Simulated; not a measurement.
**AlBH (quartet): inputs that go wrong at angle B1–Al2–H3 = 119.6°**

3 inputs are run for AlBH (quartet) as typed; the log has to tell whether the result can be used and what must change.

Computed with an electronic-structure code, Gaussian basis. Level: the settings change from run to run.

10 further runs of the same task are left out: 1 for a mislabelled method, 8 that didn't finish, 1 set aside as unsound or not needed.

### 1 What is computed

The geometry derives from a PBE0/def2-TZVP stationary point (not a proven minimum). One angle is set to the value named; bond lengths are kept.

3 atoms, charge 0, spin multiplicity 4.

Atoms are counted from 1 here; the program's logs count them from 0.

Bond lengths: B1–Al2 1.937 Å, Al2–H3 1.577 Å. Angles: B1–Al2–H3 119.6°.

Geometry (Å):

```xyz
3

B     0.68226    0.00000    1.24305
Al   -0.29209    0.00000   -0.43105
H     0.50117    0.00000   -1.79401
```

### 2 Input 1

in.yaml

```yaml
crystal:
  periodic: [false, false, false]
  atoms:
    - {symbol: B, position_ang: [0.682259, 0.000000, 1.243051]}
    - {symbol: Al, position_ang: [-0.292091, 0.000000, -0.431049]}
    - {symbol: H, position_ang: [0.501172, 0.000000, -1.794011]}
basis:
  gaussian: {orbitals: 6-31G, fitting: {mean_field: def2-universal-jkfit}}
magnetization: {spin_polarized: false, initial_magnetization: 3}
correlation: {method: mp2, frozen_orbitals: {B: 20}}
accuracy: high
```

Launch:

```bash
$ dft run in.yaml --threads 1 --pin off --events-out ev --progress --plain --max-ram 2393MiB
```

What it wrote:

```text
Functional definition: HF
  name "HF"
  cite "Fock, Z. Phys. 61, 126 (1930) doi:10.1007/BF01340294"
  parent pbe
  exchange = exact_x
  correlation = 0
Error: "frozen_orbitals" has no count for Al
```

Run time: 0.06 s. Hardware: 1 thread of Arm Neoverse N1, shared host.

**Diagnosis.** The run was refused. The frozen-orbital counts are incomplete or too large. Cure: leave frozen_orbitals out, or give each element a count that its core has.

### 3 Input 2

in.yaml

```yaml
crystal:
  periodic: [false, false, false]
  atoms:
    - {symbol: B, position_ang: [0.682259, 0.000000, 1.243051]}
    - {symbol: Al, position_ang: [-0.292091, 0.000000, -0.431049]}
    - {symbol: H, position_ang: [0.501172, 0.000000, -1.794011]}
basis:
  gaussian: {orbitals: "6-31++G**"}
magnetization: {spin_polarized: false, initial_magnetization: 3}
hamiltonian: {xc: pbe0}
correlation: {active_space: {window: {electrons: 5, orbitals: 5}}}
```

Same command.

What it wrote:

```text
Error: invalid value for `correlation.active_space`: it starts from restricted Hartree–Fock orbitals; set hamiltonian.xc: hf without magnetization.spin_polarized
```

Run time: 0.03 s. Hardware: 1 thread of Arm Neoverse N1, shared host.

**Diagnosis.** The run was refused. An active space is asked on a functional's orbitals. Cure: start from Hartree-Fock.

### 4 Input 3

in.yaml

```yaml
crystal:
  periodic: [false, false, false]
  atoms:
    - {symbol: B, position_ang: [0.682259, 0.000000, 1.243051]}
    - {symbol: Al, position_ang: [-0.292091, 0.000000, -0.431049]}
    - {symbol: H, position_ang: [0.501172, 0.000000, -1.794011]}
basis:
  gaussian: {orbitals: 6-31G}
magnetization: {spin_polarized: false, initial_magnetization: 3}
correlation: {active_space: {window: {electrons: 5, orbitals: 5}, states: [{multiplicity: 4, weights: [1, 1]}], root: 2}}
scf: {lower_state_search: off}
```

The command is unchanged.

What it wrote:

```text
Error: the active space averages no state 2, counted from zero
```

Run time: 0.03 s. Hardware: 1 thread of Arm Neoverse N1, shared host.

Diagnosis: The run was refused. The root asked for lies beyond the states averaged. To mend it, average more states or name a lower root.

### 5 How the runs ended

| input | level | ended | cause | time |
| --- | --- | --- | --- | --- |
| 1 | MP2 on ROHF/6-31G | refused | the frozen-orbital counts are incomplete or too large | 0.06 s |
| 2 | CASSCF(5,5)/6-31++G** | refused | an active space is asked on a functional's orbitals | 0.03 s |
| 3 | CASSCF(5,5)/6-31G | refused | the root asked for lies beyond the states averaged | 0.03 s |

3 refused.
